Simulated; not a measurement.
According to PBE in a plane-wave PAW code, HfRh in the CsCl type structure (Pm-3m) relaxes to a = 3.274 Å. Against the elements it lies at -0.82 eV/atom, with no fitted shifts.

Electronic character: metallic (no gap).

The bulk modulus is 174 GPa.

Measured, for comparison: ΔH_f (eV/atom) -0.99 [room temperature; 298 K; as given in Amanda Wang, Ryan Kingsbury, Matthew McDermott et al., Scientific Reports (2021), doi:10.1038/s41598-021-94550-5] against -0.82. The calculation is for a static lattice.

The workflow started from an entry of the Crystallography Open Database (COD). Whether it is the stable phase at ambient conditions was not checked. The cell was relaxed with PBE under the symmetry of its start; whether a distortion lowers the energy is not shown. No spin polarisation was allowed. The references are the lowest solids computed at this level, not always the standard phases. Spin–orbit coupling is left out wherever it is not named.

Potentials: the later of the program's two PAW sets.
